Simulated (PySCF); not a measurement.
H2S, charge -1, doublet, at the geometry of the source list (a state made from the parent by changing its charge; the spin is typed, not shown lowest) (in this run its highest filled SCF level lies above zero, so its values depend strongly on the basis, on diffuse functions most of all); M062X/def2-TZVP in PySCF.

Here is a job for PySCF.
```python
from pyscf import gto, scf, dft

mol = gto.Mole()
mol.atom = '''
    S    -0.036100    0.612300   -0.000000
    H    -0.937100   -0.362400   -0.000000
    H     0.973200   -0.249900    0.000000
'''
mol.basis = 'def2-tzvp'
mol.charge = -1
mol.spin = 1
mol.verbose = 4
mol.build()

mf = dft.UKS(mol)
mf.xc = 'm062x'
mf.kernel()
```

Q: What does PySCF print? Leave out banner, timings and long lists.

A: 
```
PySCF version 2.14.0

[INPUT] verbose = 4
[INPUT] num. atoms = 3
[INPUT] num. electrons = 19
[INPUT] charge = -1
[INPUT] spin (= nelec alpha-beta = 2S) = 1
[INPUT] symmetry False subgroup None
[INPUT] Mole.unit = angstrom
[INPUT] Symbol           X                Y                Z      unit          X                Y                Z       unit  Magmom
[INPUT]  1 S     -0.036100000000   0.612300000000   0.000000000000 AA   -0.068219113097   1.157079306071   0.000000000000 Bohr   0.0
[INPUT]  2 H     -0.937100000000  -0.362400000000   0.000000000000 AA   -1.770862351330  -0.684836747542   0.000000000000 Bohr   0.0
[INPUT]  3 H      0.973200000000  -0.249900000000   0.000000000000 AA    1.839081464427  -0.472242558529   0.000000000000 Bohr   0.0

nuclear repulsion = 13.0336731671505
number of shells = 21
number of NR pGTOs = 79
number of NR cGTOs = 49
basis = def2-tzvp
ecp = {}

******** <class 'pyscf.dft.uks.UKS'> ********
method = UKS
initial guess = minao
damping factor = 0
level_shift factor = 0
DIIS = <class 'pyscf.scf.diis.CDIIS'>
diis_start_cycle = 1
diis_space = 8
diis_damp = 0
SCF conv_tol = 1e-09
SCF conv_tol_grad = None
SCF max_cycles = 50
direct_scf = True
direct_scf_tol = 1e-13
number electrons alpha = 10  beta = 9
XC library pyscf.dft.libxc version 7.1.2
    S. Lehtola, C. Steigemann, M. J. T. Oliveira, and M. A. L. Marques,  SoftwareX 7, 1–5 (2018)
XC functionals = m062x
    Y. Zhao and D. G. Truhlar,  Theor. Chem. Acc. 120, 215 (2008)
    Y. Zhao and D. G. Truhlar,  Theor. Chem. Acc. 120, 215 (2008)
radial grids:
    Treutler-Ahlrichs [JCP 102, 346 (1995); DOI:10.1063/1.469408] (M4) radial grids

becke partition: Becke, JCP 88, 2547 (1988); DOI:10.1063/1.454033
pruning grids: <function nwchem_prune>
grids dens level: 3
symmetrized grids: False
atomic radii adjust function: <function treutler_atomic_radii_adjust>
small_rho_cutoff = 0
Set gradient conv threshold to 3.16228e-05
tot grids = 38496
init E= -399.284103550788

cycle= 1 E= -399.225952951027  delta_E= 0.0582  |g|= 0.225  |ddm|= 2.97
cycle= 2 E= -399.245968538362  delta_E= -0.02  |g|= 0.206  |ddm|= 2.36
cycle= 3 E= -399.268623230175  delta_E= -0.0227  |g|= 0.0163  |ddm|= 0.57
cycle= 4 E= -399.268861907217  delta_E= -0.000239  |g|= 0.00418  |ddm|= 0.157
cycle= 5 E= -399.268907030732  delta_E= -4.51e-05  |g|= 0.00153  |ddm|= 0.103
cycle= 6 E= -399.268912668878  delta_E= -5.64e-06  |g|= 0.00064  |ddm|= 0.0331
cycle= 7 E= -399.268913477764  delta_E= -8.09e-07  |g|= 0.000143  |ddm|= 0.01
cycle= 8 E= -399.268913558998  delta_E= -8.12e-08  |g|= 3.56e-05  |ddm|= 0.00349
cycle= 9 E= -399.268913565142  delta_E= -6.14e-09  |g|= 1.4e-05  |ddm|= 0.00112
cycle= 10 E= -399.26891356729  delta_E= -2.15e-09  |g|= 1.31e-05  |ddm|= 0.000761
cycle= 11 E= -399.268913570689  delta_E= -3.4e-09  |g|= 1.32e-05  |ddm|= 0.00124
cycle= 12 E= -399.268913571984  delta_E= -1.3e-09  |g|= 1.3e-05  |ddm|= 0.000478
cycle= 13 E= -399.268913614928  delta_E= -4.29e-08  |g|= 1.09e-05  |ddm|= 0.0183
cycle= 14 E= -399.268913653419  delta_E= -3.85e-08  |g|= 6.15e-06  |ddm|= 0.0261
cycle= 15 E= -399.268913661997  delta_E= -8.58e-09  |g|= 3.15e-06  |ddm|= 0.0116
cycle= 16 E= -399.268913665209  delta_E= -3.21e-09  |g|= 1.94e-06  |ddm|= 0.0104
cycle= 17 E= -399.268913665362  delta_E= -1.53e-10  |g|= 4.15e-07  |ddm|= 0.00227
Extra cycle  E= -399.268913665361  delta_E= 3.41e-13  |g|= 2.08e-07  |ddm|= 7.29e-06
converged SCF energy = -399.268913665361  <S^2> = 0.75206287  2S+1 = 2.0020618
```
